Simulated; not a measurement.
We consider zinc-blende ZnS, described by Hartree–Fock (PAW).

Total energies, extrapolated to zero smearing (they compare only within this program, potentials and cutoff; free atoms with spin allowed, lowest state found):

```json
[
 {"system": "zinc-blende ZnS, relaxed", "energy (eV/atom)": "-2085.4852"},
 {"system": "free Zn atom", "energy (eV/atom)": "-3280.0585"},
 {"system": "free S atom", "energy (eV/atom)": "-886.7189"}
]
```

### Question
Work out the cohesive energy per atom.

### Answer
E_coh = [1 × (-3280.0585) + 1 × (-886.7189)]/2 − (-2085.4852) = 2.10 eV/atom. The reference value is 3.21 eV/atom (measured, zero-point energy (9/8 kB θD) added and atomic spin-orbit splittings removed, spin-orbit-averaged atoms; as tabulated in Albrecht et al. (1997), arXiv:cond-mat/9706128), a difference of -1.11 eV/atom.

The PAW data were made under PBE.

Note: the relaxed cell's volume is over a tenth larger than the published one. Hartree–Fock leaves out electron correlation, which strengthens and shortens the bonds in ZnS.
